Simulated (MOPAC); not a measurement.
Job for MOPAC: PM3 on CH4 (SMILES C), a point of a bond scan (R = 1.634 Å).

```
PM3 1SCF PRECISE CHARGE=0 THREADS=1
CH4

C      0.00000000 1     0.00000000 1     0.00000000 1
H     -1.06503394 1    -0.41012054 1    -1.16908889 1
H      0.12630460 1     1.08176828 1     0.01282702 1
H     -0.37572555 1    -0.33314761 1     0.96653142 1
H      0.95944358 1    -0.47520698 1    -0.19996584 1
```

Output:

```
*******************************************************************************
 **                                                                           **
 **                              MOPAC v23.2.5                                **
 **                                                                           **
 *******************************************************************************
 ** MOPAC's Digital Object Identifier: https://doi.org/10.5281/zenodo.6511958 **
 **                                                                           **
 ** Please cite the open-source release paper for use of this MOPAC version:  **
 ** J. E. Moussa and J. J. P. Stewart (2026)                                  **
 ** MOPAC: An open-source semiempirical molecular orbital program             **
 ** J. Open Source Softw., 11(119), 8025, https://doi.org/10.21105/joss.08025 **
 *******************************************************************************

                              PM3 CALCULATION RESULTS

 *******************************************************************************
 *  PM3        - The PM3 Hamiltonian to be used
 *
 *
 *
 *                 CHARGE ON SYSTEM = 0
 *
 *
 *
 *  PRECISE    - TIGHTER CRITERIA TO BE USED
 *  1SCF       - DO 1 SCF AND THEN STOP
 *  THREADS=1  - MULTI-THREADING NOT USED
 *  T=         - A TIME OF 172800.0 SECONDS REQUESTED
 *  DUMP=N     - RESTART FILE WRITTEN EVERY 7200.0 SECONDS REQUESTED
 *******************************************************************************
PM3 1SCF PRECISE CHARGE=0 THREADS=1
 CH4

   ATOM   CHEMICAL          X               Y               Z
  NUMBER   SYMBOL      (ANGSTROMS)     (ANGSTROMS)     (ANGSTROMS)

     1       C          0.00000000  *   0.00000000  *   0.00000000  *
     2       H         -1.06503394  *  -0.41012054  *  -1.16908889  *
     3       H          0.12630460  *   1.08176828  *   0.01282702  *
     4       H         -0.37572555  *  -0.33314761  *   0.96653142  *
     5       H          0.95944358  *  -0.47520698  *  -0.19996584  *



          CARTESIAN COORDINATES

    NO.       ATOM           X           Y           Z

     1         C          0.0000      0.0000      0.0000
     2         H         -1.0650     -0.4101     -1.1691
     3         H          0.1263      1.0818      0.0128
     4         H         -0.3757     -0.3331      0.9665
     5         H          0.9594     -0.4752     -0.2000

  H: (PM3): J. J. P. STEWART, J. COMP. CHEM. 10, 209 (1989).
  C: (PM3): J. J. P. STEWART, J. COMP. CHEM. 10, 209 (1989).

           Empirical Formula: C H4  =     5 atoms



      MOLECULAR POINT GROUP   :   C3v


      RHF CALCULATION, NO. OF DOUBLY OCCUPIED LEVELS = 4


 -------------------------------------------------------------------------------
 PM3 1SCF PRECISE CHARGE=0 THREADS=1
 CH4



     1SCF WAS SPECIFIED, SO BFGS WAS NOT USED
     SCF FIELD WAS ACHIEVED


                              PM3 CALCULATION
                                                       MOPAC v23.2.5 Linux




          FINAL HEAT OF FORMATION =         38.93742 KCAL/MOL =     162.91416 KJ/MOL


          COSMO AREA              =         58.61 SQUARE ANGSTROMS
          COSMO VOLUME            =         39.99 CUBIC ANGSTROMS

          IONIZATION POTENTIAL    =         11.561187 EV
          HOMO LUMO ENERGIES (EV) =        -11.561  1.541
          NO. OF FILLED LEVELS    =          4
          MOLECULAR WEIGHT        =         16.0426         POINT GROUP:  C3v

          MOLECULAR DIMENSIONS (Angstroms)

            Atom       Atom       Distance
            H     4    H     2     2.24543
            H     3    H     5     1.77864
            H     3    H     2     1.36983


          SCF CALCULATIONS        =          1





   ATOM   CHEMICAL          X               Y               Z
  NUMBER   SYMBOL      (ANGSTROMS)     (ANGSTROMS)     (ANGSTROMS)

     1       C          0.00000000  *   0.00000000  *   0.00000000  *
     2       H         -1.06503394  *  -0.41012054  *  -1.16908889  *
     3       H          0.12630460  *   1.08176828  *   0.01282702  *
     4       H         -0.37572555  *  -0.33314761  *   0.96653142  *
     5       H          0.95944358  *  -0.47520698  *  -0.19996584  *

                             CARTESIAN COORDINATES

   1    C        0.000000000     0.000000000     0.000000000
   2    H       -1.065033940    -0.410120540    -1.169088890
   3    H        0.126304600     1.081768280     0.012827020
   4    H       -0.375725550    -0.333147610     0.966531420
   5    H        0.959443580    -0.475206980    -0.199965840


           Empirical Formula: C H4  =     5 atoms



      MOLECULAR POINT GROUP   :   C3v


                  EIGENVALUES
 -28.28281 -13.65327 -13.65327 -11.56119   1.54060   4.25386   4.59349   4.59349


              NET ATOMIC CHARGES AND DIPOLE CONTRIBUTIONS

  ATOM NO.   TYPE          CHARGE      No. of ELECS.   s-Pop       p-Pop
    1          C          -0.091717        4.0917     1.16739     2.92433
    2          H           0.008397        0.9916     0.99160
    3          H           0.027773        0.9722     0.97223
    4          H           0.027773        0.9722     0.97223
    5          H           0.027773        0.9722     0.97223
 DIPOLE           X         Y         Z       TOTAL
 POINT-CHG.     0.052     0.020     0.057     0.079
 HYBRID         0.089     0.034     0.097     0.136
 SUM            0.141     0.054     0.154     0.216


          ATOMIC ORBITAL ELECTRON POPULATIONS

     Atom    s        px        py        pz
    1  C   1.16739   0.97015   0.98844   0.96575
    2  H   0.99160
    3  H   0.97223
    4  H   0.97223
    5  H   0.97223

 **********************
 *                    *
 * JOB ENDED NORMALLY *
 *                    *
 **********************




 == MOPAC DONE ==
```

The run finished.

Cost: around 0.020 core-seconds (rough).
